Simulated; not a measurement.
With DFT-PBE with PAW potentials, ZrMo$_{2}$ in the cubic Laves (MgCu2 type) structure (Fd-3m) relaxes to a = 7.611 Å. Its formation energy from the elements is -0.14 eV/atom, with no fitted shifts.

Electronic character: metallic (no gap).

The bulk modulus is 189 GPa.

Measured, for comparison: ΔH_f (eV/atom) -0.06 [room temperature; 298 K; as given in Amanda Wang, Ryan Kingsbury, Matthew McDermott et al., Scientific Reports (2021), doi:10.1038/s41598-021-94550-5] against -0.14. The calculation is for a static lattice.

The workflow started from an entry of the Crystallography Open Database (COD). Its standing as an ambient phase is unchecked. The cell was relaxed with PBE under the symmetry of its start; whether a distortion lowers the energy is not shown. The run is not spin-polarised. The references are the lowest solids computed at this level, not always the standard phases. Spin–orbit coupling is left out wherever it is not named.

Potentials: the later of the program's two PAW sets.
